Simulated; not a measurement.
# CdS, first-principles data

CdS:
```xyz
2
Lattice="0.0000 2.8783 2.8783 2.8783 0.0000 2.8783 2.8783 2.8783 0.0000" Properties=species:S:1:pos:R:3 pbc="T T T"
S      4.3174     4.3174     4.3174
Cd     0.0000     0.0000     0.0000
```

Space group F-43m (No. 216), zinc blende; conventional cell a = b = c = 5.757 Å, α = β = γ = 90.00°.

Method: LDA (plane waves, PAW). The cell and atoms are relaxed at this level. Other levels are named where they apply.

Cell and energy:

* **Volume per atom**: 23.84 Å³
* **Density**: 5.03 g/cm³
* **Formation energy from the elements (no fitted shifts)**: -0.63 eV/atom

Electronic structure:

- Band gap: 0.95 eV (direct)
- Valence-band maximum: at Γ
- Conduction-band minimum: at Γ
- Electron effective mass: 0.11 mₑ (isotropic)
- Hole effective mass, band 1 of 3 at the edge: 0.71 along [100], 3.1 along [110], 1.5 along [111] (mₑ)
- Hole effective mass, band 2 of 3 at the edge: 0.71 along [100], 0.71 along [110], 1.5 along [111] (mₑ)
- Hole effective mass, band 3 of 3 at the edge: 0.11 along [100], 0.099 along [110], 0.095 along [111] (mₑ)

Mechanics:

Bulk modulus (Birch–Murnaghan fit): 68.0 GPa
Pressure derivative B′: 4.6
Elastic constants (relaxed ions, GPa): C11 = 81.7, C12 = 61.3, C44 = 27.8
Mechanical stability: stable (all eigenvalues of C positive)
Hill bulk and shear moduli: 68.1 and 18.6 GPa
Young's modulus: 51.2 GPa
Poisson's ratio: 0.37
Debye temperature from the elastic constants: 224 K
Piezoelectric stress constants (proper, relaxed ions, C/m²): e14 = e25 = e36 = -0.30

Dielectric response:

- Electronic dielectric constant ε∞ (DFPT) = 6.63
- Static dielectric constant ε0 (ions relaxed, cell fixed) = 9.79
- Born charges (a third of the trace) = S -2.13, Cd +2.13 e
- Largest static χ(2) component = 35 pm/V

Phonons:

* **Highest zone-centre frequency (without LO–TO term)**: 244 cm⁻¹
* **Zone-centre stability**: no imaginary mode at Γ
* **Dynamical stability on the path**: stable (no imaginary branch)
* **Zero-point energy**: 33.6 meV/atom
* **Vibrational entropy at 300 K**: 35.7 J/(K·mol of atoms)

Measured values beside these (the calculation is for a static lattice, so differences also hold thermal and zero-point effects unless the basis says static lattice):

```tsv
quantity	measured	LDA	basis and source
gap (eV)	2.48	0.95 (no spin–orbit coupling)	0 K or low temperature; 4 K; as given in arXiv:1206.3780
a (Å)	5.832	5.757	room temperature; as given in arXiv:1206.3780
```

The LDA relaxation kept the symmetry of its start. Signs of piezoelectric constants follow the polarity of the cell as given. The references are the lowest solids computed at this level, not always the standard phases. Scalar-relativistic: spin–orbit coupling is off unless named, which matters more the heavier the elements.

Potentials: the later of the program's two PAW sets.
